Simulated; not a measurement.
### Question
Ni (fcc (Cu type), Fm-3m) is relaxed with PBEsol in a plane-wave PAW code. What lattice parameters of the conventional cell result?

### Answer
a = 3.457 Å.

Measured, for comparison: a (Å) 3.508 [static lattice; 0 K; as given in Daniel Mejia-Rodriguez, S. B. Trickey, Physical review. B. (2018), arXiv:1807.09216] against 3.457. The calculation is for a static lattice.

The cell was relaxed with PBEsol under the symmetry of its start. The workflow began spin-polarised and lost its moments. Textbook magnetic order: ferromagnetic.

Potentials: the earlier of the program's two PAW sets. The files were generated under PBE; for other functionals the program regenerates the frozen cores, and for LDA and PBEsol the local potential too.
